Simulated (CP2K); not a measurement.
# C2H4O2 (methyl formate), step by step

Wanted: a structure relaxation (singlet C2H4O2, PM3), then energy and gradient (doublet [C2H4O2]−, PM3), then a geometry optimisation (doublet [C2H4O2]−, PM3) of C2H4O2. 

The results are computed with CP2K 2026.2.

1 further run of the same task is left out (set aside as unsound or not needed).

**Measured values to compare with.**

Active Thermochemical Tables quotes, for the gas at 298.15 K: heat of formation -85.5 kcal/mol.

How close the calculation comes is told below.

### Step 1. Starting point

The species is C2H4O2 (8 atoms), meant as a singlet with charge 0. As SMILES, `COC=O`. The coordinates come from a PBE0-D4/def2-TZVP relaxation. This is one conformer, not always the lowest. The run starts from this shape.

Bond lengths: C1–O2 1.427 Å, O2–C3 1.330 Å, C3–O4 1.196 Å, C1–H5 1.091 Å, C1–H6 1.087 Å, C1–H7 1.091 Å, C3–H8 1.100 Å. Angles: C1–O2–C3 115.2°, O2–C3–O4 125.8°, O2–C1–H5 110.5°, O2–C1–H6 105.9°, O2–C1–H7 110.5°, O2–C3–H8 109.2°, O4–C3–H8 125.0°, H5–C1–H6 110.6°, H5–C1–H7 108.9°, H6–C1–H7 110.6°.

### Step 2. A structure relaxation at PM3 (run 1)

gas.inp

```
&GLOBAL
 PROJECT_NAME gas
 RUN_TYPE GEO_OPT
 PRINT_LEVEL LOW
&END GLOBAL

&FORCE_EVAL
 METHOD QS
 &DFT
  &QS
   METHOD PM3
   EPS_DEFAULT 1.0E-10
   &SE
    &COULOMB
     CUTOFF [angstrom] 50
     RC_RANGE [angstrom] 0
    &END COULOMB
    &EXCHANGE
     CUTOFF [angstrom] 50
     RC_RANGE [angstrom] 0
    &END EXCHANGE
   &END SE
  &END QS
  &POISSON
   PERIODIC NONE
   POISSON_SOLVER ANALYTIC
  &END POISSON
  &SCF
   SCF_GUESS ATOMIC
   EPS_SCF 1.0E-07
   MAX_SCF 100
   ADDED_MOS 2
   &DIAGONALIZATION
    ALGORITHM STANDARD
   &END DIAGONALIZATION
   &MIXING
    METHOD DIRECT_P_MIXING
    ALPHA 0.4
   &END MIXING
  &END SCF
  &PRINT
   &MOMENTS
    PERIODIC F
    REFERENCE COM
    MAX_MOMENT 1
   &END MOMENTS
   &MULLIKEN OFF
   &END MULLIKEN
   &HIRSHFELD OFF
   &END HIRSHFELD
  &END PRINT
 &END DFT
 &SUBSYS
  &CELL
   ABC 9.8 12 10
   PERIODIC NONE
  &END CELL
  &COORD
   C      0.012500     1.014000    -0.113700
   O      0.065700    -0.091700     0.787600
   C      0.016500    -1.291800     0.216700
   O     -0.066200    -1.504700    -0.957200
   H     -0.916500     0.996100    -0.684900
   H      0.062500     1.905400     0.506600
   H      0.853900     0.981700    -0.806900
   H      0.064000    -2.066100     0.996100
  &END COORD
  &TOPOLOGY
   &CENTER_COORDINATES
   &END CENTER_COORDINATES
  &END TOPOLOGY
 &END SUBSYS
&END FORCE_EVAL

&MOTION
 &GEO_OPT
  OPTIMIZER LBFGS
  MAX_ITER 100
  MAX_FORCE 4.5E-04
  RMS_FORCE 3.0E-04
 &END GEO_OPT
 &PRINT
  &TRAJECTORY
   &EACH
    GEO_OPT 1
   &END EACH
  &END TRAJECTORY
  &FORCES ON
   &EACH
    GEO_OPT 1
   &END EACH
  &END FORCES
  &RESTART OFF
  &END RESTART
  &RESTART_HISTORY OFF
  &END RESTART_HISTORY
 &END PRINT
&END MOTION
```

Command:

```sh
$ OMP_NUM_THREADS=1 cp2k.psmp -i gas.inp > gas.out 2>&1
```

Output:

```text
CP2K| version string:                                       CP2K version 2026.2
[...]
 GLOBAL| Method name                                                        CP2K
[...]
 GLOBAL| Run type                                                        GEO_OPT
[...]
                             - Atoms:                                          8
[...]
                             - Spherical basis functions:                     20
[...]
 Number of electrons:                                                         24
[...]
     1 P_Mix/Diag. 0.40E+00    0.0     0.72906521       -26.3863789466 -2.64E+01
[...]
  *** SCF run converged in    21 steps ***
[...]
 ENERGY| Total FORCE_EVAL ( QS ) energy [hartree]            -32.565305232313300
[...]
 OPT| Step number                                                              1
[...]
 OPT| Total energy [hartree]                                      -32.5670036308
[...]
 OPT| Step number                                                             15
[...]
 OPT| Total energy [hartree]                                      -32.5685769556
[...]
 OPT| Step number                                                             16
[...]
 OPT| Total energy [hartree]                                      -32.5685778150
[...]
 ***                    GEOMETRY OPTIMIZATION COMPLETED                      ***
[...]
    10 DIIS/Diag.  0.26E-07    0.0     0.00000002       -32.5685778150 -9.24E-14
  *** SCF run converged in    10 steps ***
  Core-core repulsion energy [eV]:                           1593.01416000823474
  Core Hamiltonian energy [eV]:                             -1417.55703244902929
  Two-electron integral energy [eV]:                        -2123.38640029161297
  Electronic energy [eV]:                                   -2479.25023259483578
  Total energy [eV]:                                         -886.23607258660127
  Atomic reference energy [eV]:                               882.46138385249731
  Heat of formation [kcal/mol]:                               -87.04639700000442
[...]
 SE_DIPOLE| Moment [Debye]         -0.10626073      -0.59067241      -1.47036996
 SE_DIPOLE| Derivative [a.u.]       0.00000000       0.00000000       0.00000000
 ENERGY| Total FORCE_EVAL ( QS ) energy [hartree]            -32.568577815018841
[...]
```

Run time: 1.1 s. Hardware: 1 thread of Arm Neoverse N1, shared host; peak memory 0.14 GiB.

Step by step:

```
step  energy from the first frame kept (eV)  largest force (eV/Å)
   1                                 0.0000                1.1524
   2                                -0.0116                0.5389
   3                                -0.0191                0.4403
   4                                -0.0285                0.4940
   5                                -0.0347                0.1355
   6                                -0.0367                0.1219
   7                                -0.0388                0.1643
   8                                -0.0396                0.3272
   9                                -0.0407                0.1082
  10                                -0.0413                0.0750
  11                                -0.0422                0.0763
  12                                -0.0424                0.0801
  13                                -0.0426                0.0283
  14                                -0.0427                0.0362
  15                                -0.0428                0.0298
  16                                -0.0428                0.0292
  17                                -0.0428                0.0292
```

After the run. Bond lengths: C1–O2 1.413 Å, O2–C3 1.356 Å, C3–O4 1.209 Å, C1–H5 1.095 Å, C1–H6 1.093 Å, C1–H7 1.095 Å, C3–H8 1.096 Å. Angles: C1–O2–C3 119.7°, O2–C3–O4 120.5°, O2–C1–H5 111.7°, O2–C1–H6 102.8°, O2–C1–H7 111.6°, O2–C3–H8 109.9°, O4–C3–H8 129.7°, H5–C1–H6 110.5°, H5–C1–H7 109.7°, H6–C1–H7 110.5°.

### Step 3. The doublet anion: energy and gradient at PM3 (run 2)

gas.inp

```
&global
   project gas
   run_type ENERGY_FORCE
   print_level MEDIUM
&end global

&force_eval
   method QUICKSTEP
   &dft
      charge -1
      multiplicity 2
      spin_polarized T
      &qs
         method PM3
         eps_default 1.0E-10
         &se
            &coulomb
               cutoff [angstrom] 50
               rc_range [angstrom] 0
            &end coulomb
            &exchange
               cutoff [angstrom] 50
               rc_range [angstrom] 0
            &end exchange
         &end se
      &end qs
      &poisson
         periodic NONE
         poisson_solver ANALYTIC
      &end poisson
      &scf
         scf_guess ATOMIC
         eps_scf 1.0E-07
         max_scf 100
         added_mos 2
         &diagonalization
            algorithm STANDARD
         &end diagonalization
         &mixing
            method DIRECT_P_MIXING
            alpha 0.4
         &end mixing
      &end scf
      &print
         &moments
            periodic F
            reference COM
            max_moment 1
         &end moments
         &mo ON
            energies T
            occupation_numbers T
            ndigits 6
            &each
               qs_scf 0
            &end each
            add_last NUMERIC
         &end mo
         &hirshfeld OFF
         &end hirshfeld
      &end print
   &end dft
   &subsys
      &cell
         abc [angstrom] 9.8 11.9 10
         periodic NONE
      &end cell
      &coord
         C      4.942387     7.102324     4.845405
         O      4.993674     5.993094     5.719871
         C      4.948470     4.736283     5.212843
         O      4.864747     4.558819     4.020246
         H      4.006211     7.126468     4.277976
         H      4.996501     7.952719     5.530200
         H      5.792111     7.111967     4.154855
         H      4.998699     4.004025     6.027304
      &end coord
      &topology
         &center_coordinates
         &end center_coordinates
      &end topology
   &end subsys
   &print
      &forces ON
      &end forces
   &end print
&end force_eval
```

Command:

```sh
$ OMP_NUM_THREADS=1 cp2k.psmp -i gas.inp > gas.out 2>&1
```

Output:

```text
CP2K| version string:                                       CP2K version 2026.2
 CP2K| Input file name                                                   gas.inp

[... 159 lines left out ...]
  Step     Update method      Time    Convergence         Total energy    Change
[... 109 lines left out ...]
  Total energy [eV]:                                         -884.71035112275069
[... 2 lines left out ...]
  Heat of formation [kcal/mol]:                               -51.86242141710490
[... 5 lines left out ...]
 *  \___/     SCF run NOT converged. To continue the calculation regardless,   *
 *    |             please set the keyword IGNORE_CONVERGENCE_FAILURE.         *
[... 5 lines left out ...]
 ===== Routine Calling Stack =====

            4 scf_env_do_scf
            3 qs_energies
            2 qs_forces
            1 CP2K

Program received signal SIGABRT: Process abort signal.

Backtrace for this error:
#0  0x4ad1a99af957 in ???
#1  0x4ad1ca264cac in __pthread_kill_implementation
#2  0x4ad1ca20bfb7 in raise
#3  0x4ad1ca1f5d37 in abort
#4  0x4ad1aa082d83 in ???
#5  0x4ad1aa084297 in ???
#6  0x4ad1aaf599ab in ???
#7  0x4ad1aaf63c7b in ???
#8  0x4ad1aadd555b in ???
#9  0x4ad1a9c64d13 in ???
#10  0x4ad1a9a5a0cf in ???
#11  0x4ad1aa33745f in ???
#12  0x4ad1aa339d0b in ???
#13  0x4ad1a9a50db3 in ???
#14  0x4ad1a9a4ef13 in ???
#15  0x4ad1ca1f6573 in __libc_start_call_main
#16  0x4ad1ca1f6657 in __libc_start_main_impl
#17  0x4ad1a9a4f06f in ???
#18  0xffffffffffffffff in ???
```

It took 0.69 s on 1 thread of Arm Neoverse N1, shared host; peak memory 0.14 GiB.

The iterations ended before the threshold was met.

### Step 4. The doublet anion: a geometry optimisation at PM3 (run 3)

mol.inp

```
&GLOBAL
  PROJECT mol
  RUN_TYPE GEO_OPT
  PRINT_LEVEL LOW
&END GLOBAL

&FORCE_EVAL
  METHOD QUICKSTEP
  &DFT
    CHARGE -1
    MULTIPLICITY 2
    UKS T
    &QS
      METHOD PM3
      EPS_DEFAULT 1.0E-10
      &SE
        &COULOMB
          CUTOFF [angstrom] 50
          RC_RANGE [angstrom] 0
        &END COULOMB
        &EXCHANGE
          CUTOFF [angstrom] 50
          RC_RANGE [angstrom] 0
        &END EXCHANGE
      &END SE
    &END QS
    &POISSON
      PERIODIC NONE
      POISSON_SOLVER ANALYTIC
    &END POISSON
    &SCF
      SCF_GUESS ATOMIC
      EPS_SCF 1.0E-07
      MAX_SCF 100
      ADDED_MOS 2
      &DIAGONALIZATION
        ALGORITHM STANDARD
      &END DIAGONALIZATION
      &MIXING
        METHOD DIRECT_P_MIXING
        ALPHA 0.4
      &END MIXING
    &END SCF
    &PRINT
      &MOMENTS
        PERIODIC F
        REFERENCE COM
        MAX_MOMENT 1
      &END MOMENTS
      &MULLIKEN OFF
      &END MULLIKEN
      &HIRSHFELD OFF
      &END HIRSHFELD
    &END PRINT
  &END DFT
  &SUBSYS
    &CELL
      ABC [angstrom] 9.8 11.9 10
      PERIODIC NONE
    &END CELL
    &COORD
      C      4.942387     7.102324     4.845405
      O      4.993674     5.993094     5.719871
      C      4.948470     4.736283     5.212843
      O      4.864747     4.558819     4.020246
      H      4.006211     7.126468     4.277976
      H      4.996501     7.952719     5.530200
      H      5.792111     7.111967     4.154855
      H      4.998699     4.004025     6.027304
    &END COORD
    &TOPOLOGY
      &CENTER_COORDINATES
      &END CENTER_COORDINATES
    &END TOPOLOGY
  &END SUBSYS
&END FORCE_EVAL

&MOTION
  &GEO_OPT
    OPTIMIZER LBFGS
    MAX_ITER 100
    MAX_FORCE 4.5E-04
    RMS_FORCE 3.0E-04
  &END GEO_OPT
  &PRINT
    &TRAJECTORY
      &EACH
        GEO_OPT 1
      &END EACH
    &END TRAJECTORY
    &FORCES ON
      &EACH
        GEO_OPT 1
      &END EACH
    &END FORCES
    &RESTART OFF
    &END RESTART
    &RESTART_HISTORY OFF
    &END RESTART_HISTORY
  &END PRINT
&END MOTION
```

Command:

```sh
$ OMP_NUM_THREADS=1 cp2k.psmp -i mol.inp -o mol.out
```

Output:

```text
CP2K| version string:                                       CP2K version 2026.2
 CP2K| Input file name                                                   mol.inp

[... 94 lines left out ...]
  Step     Update method      Time    Convergence         Total energy    Change
[... 109 lines left out ...]
  Total energy [eV]:                                         -884.71035112275069
[... 2 lines left out ...]
  Heat of formation [kcal/mol]:                               -51.86242141710490
[... 5 lines left out ...]
 *  \___/     SCF run NOT converged. To continue the calculation regardless,   *
 *    |             please set the keyword IGNORE_CONVERGENCE_FAILURE.         *
[... 3 lines left out ...]
 *******************************************************************************

 ===== Routine Calling Stack =====

            8 scf_env_do_scf
            7 qs_energies
            6 qs_forces
            5 cp_eval_at
            4 cp_opt_gopt_step
            3 geoopt_lbfgs
            2 cp_geo_opt
            1 CP2K

Program received signal SIGABRT: Process abort signal.

Backtrace for this error:
#0  0x4749635cf957 in ???
#1  0x474983e84cac in __pthread_kill_implementation
#2  0x474983e2bfb7 in raise
#3  0x474983e15d37 in abort
#4  0x474963ca2d83 in ???
#5  0x474963ca4297 in ???
#6  0x474964b799ab in ???
#7  0x474964b83c7b in ???
#8  0x4749649f555b in ???
#9  0x474963884d13 in ???
#10  0x47496367a0cf in ???
#11  0x47496514f98b in ???
#12  0x47496513c777 in ???
#13  0x47496514abc3 in ???
#14  0x47496513b537 in ???
#15  0x47496514ed83 in ???
#16  0x474963f56f57 in ???
#17  0x474963f59d0b in ???
#18  0x474963670db3 in ???
#19  0x47496366ef13 in ???
#20  0x474983e16573 in __libc_start_call_main
#21  0x474983e16657 in __libc_start_main_impl
#22  0x47496366f06f in ???
#23  0xffffffffffffffff in ???
```

Run time: 0.71 s. Hardware: 1 thread of Arm Neoverse N1, shared host; peak memory 0.14 GiB.

The run stopped without converging.

### Step 5. Outcome

| quantity | value |
| --- | --- |
| run 1, PM3: total energy at the end | -32.56858 Eh |
| run 1, PM3: dipole moment | 1.59 D |
| run 1, PM3: heat of formation | -87.0 kcal/mol |
| doublet anion, run 2 | no result (not converged) |
| doublet anion, run 3 | no result (not converged) |

**Reading.** The optimisation (run 1, PM3) took 16 steps. The measured heat of formation at 298 K is -85.5 kcal/mol (Active Thermochemical Tables); the method is off by -1.5 kcal/mol. 2 of the 3 runs did not end normally.
